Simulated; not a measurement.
With the unnamed program at the PBEsol level (PAW), Au in the fcc (Cu type) structure (Fm-3m) relaxes to a = 4.082 Å. Au has 12 nearest neighbours from 2.89 Å (cuboctahedral).

Electronic character: metallic (no gap).

An equation-of-state fit gives a bulk modulus of 174 GPa. The relaxed-ion elastic constants in GPa are C11 = 194, C12 = 167, C44 = 35.8. The elastic constants imply a Debye temperature near 148 K.

Measured, for comparison: a (Å) 4.062 [static lattice; 0 K; as given in Daniel Mejia-Rodriguez, S. B. Trickey, Physical review. B. (2018), arXiv:1807.09216] against 4.082; B₀ (GPa) 182 [static lattice; 0 K; as given in Daniel Mejia-Rodriguez, S. B. Trickey, Physical review. B. (2018), arXiv:1807.09216] against 174; C11 (GPa) 202 [0 K or low temperature; 0 K; as given in Cristiano Malica, Andrea Dal Corso, Journal of Physics Condensed Matter (2021), arXiv:2109.00459] against 194. The calculation is for a static lattice.

The cell was relaxed with PBEsol under the symmetry of its start. As this level gives no gap, shear constants depend on the k-mesh and smearing (Fermi–Dirac, 0.1 eV here). Scalar-relativistic: spin–orbit coupling is off unless named, which matters more the heavier the elements.

Potentials: the later of the program's two PAW sets.
